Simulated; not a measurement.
## Formation enthalpy from the binary oxides (rock-salt BaO + anatase TiO2 → tetragonal P4mm BaTiO3), by level of theory

Reference value: -0.333 eV/atom (measured, 298 K, difference of tabulated 298 K formation enthalpies; from values tabulated in Wang et al. (2021), doi:10.1038/s41598-021-94550-5, and Friedrich et al. (2018), arXiv:1811.08952).

Problem. What do PBE, PBE-D3(BJ), PBE-D4 give, and how far is each from the reference?

Solution. 
| level (code) | value (eV/atom) | difference (eV/atom) |
|---|---|---|
| PBE | -0.265 | +0.068 |
| PBE-D3(BJ) | -0.300 | +0.033 |
| PBE-D4 | -0.287 | +0.046 |

Of the ranked levels PBE-D3(BJ) (+0.033 eV/atom) comes nearest. Farthest off among them: PBE (+0.068 eV/atom). Within 0.1 eV/atom: PBE, PBE-D3(BJ), PBE-D4.

The reference isn't brought to a static lattice, while the calculations are for one, so the differences are not the levels' errors alone.  PBE, PBE-D3(BJ), PBE-D4: the relaxation could not lower the start's symmetry, so the cell can be a saddle point above a distorted one. Each level is taken at its own relaxed cell. The program's density-functional and Hartree–Fock values are scalar-relativistic unless marked +SOC, with PAW data made under PBE.

Differences are worked out from the printed values.

The program is a first-principles code.
